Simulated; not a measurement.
Cs:
```xyz
1
Lattice="-2.8794 2.8794 2.8794 2.8794 -2.8794 2.8794 2.8794 2.8794 -2.8794" Properties=species:S:1:pos:R:3 pbc="T T T"
Cs     0.0000     0.0000     0.0000
```

Relaxed with LDA. Special points in fractions of this cell's reciprocal vectors: Γ (0.000, 0.000, 0.000); H (0.500, -0.500, 0.500); N (0.000, 0.000, 0.500); P (0.250, 0.250, 0.250).

Problem. List the band energies nearest the Fermi level at these points for plane-wave PAW LDA.

Solution. In eV from the Fermi level; about four levels below and three above (degenerate sets whole), none deeper than 8.9 eV; points with the same levels are listed once.

```json
[
 {"k": "Γ", "below": "-1.88", "above": "2.54 2.54 2.54"},
 {"k": "H", "below": "–", "above": "0.49 0.49 3.50 3.50 3.50"},
 {"k": "N", "below": "-0.08", "above": "1.17 1.57 3.45"},
 {"k": "P", "below": "–", "above": "1.06 1.06 1.06"}
]
```

Space group Im-3m (bcc (W type)). Symmetry was held in the LDA relaxation. The volume lies 13 % below the measured one (static lattice; 0 K; as given in Gábor I. Csonka, John P. Perdew, Adrienn Ruzsinszky et al., Physical Review B (2009), arXiv:0903.4037). Scalar-relativistic: spin–orbit coupling is off unless named, which matters more the heavier the elements.

Potentials: the earlier of the program's two PAW sets. The files were generated under PBE; for other functionals the program regenerates the frozen cores, and for LDA and PBEsol the local potential too.
